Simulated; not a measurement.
## Grey tin (α-Sn)

Computed with PBE-D4 (PAW).

Run with plane-wave cutoff 520 eV, 10×10×10 k mesh, Fermi–Dirac smearing 0.01 eV, scalar-relativistic PAW data made under PBE.

Cell (relaxed at this level):

Sn is modelled in the cubic space group Fd-3m, origin choice 1 (No. 227), the diamond structure, Pearson symbol cF8. Conventional cell: a = b = c = 6.563 Å, α = β = γ = 90.00°. Sn on 8a sees 4 Sn at 2.842 Å (tetrahedral). (Neighbours: up to the widest gap in distance over summed covalent radii, below 1.35, at either atom.)
(The calculation used a cell of 2 atoms; values per cell refer to that cell.)

```yaml
bulk modulus B0: 39.9 GPa
band_gap: none
width_of_the_whole_s_p_valence_band: 10.47 eV
pressure derivative B′ of the bulk modulus: 5.7
```

Measured, for comparison: band gap 0 eV (temperature not stated, not corrected to a static lattice; as tabulated in Das et al. (2018), arXiv:1807.05623); bulk modulus 42.8 GPa (0 K value with the zero-point phonon effect removed; as tabulated in Mejia-Rodriguez and Trickey (2018), arXiv:1807.09216). Computed (rounded) less measured: bulk modulus -7 %.

Spin–orbit coupling is not included; it can open a gap where bands touch, and shift volumes and moduli.

Computed values are for the static lattice.

The program is a first-principles code.
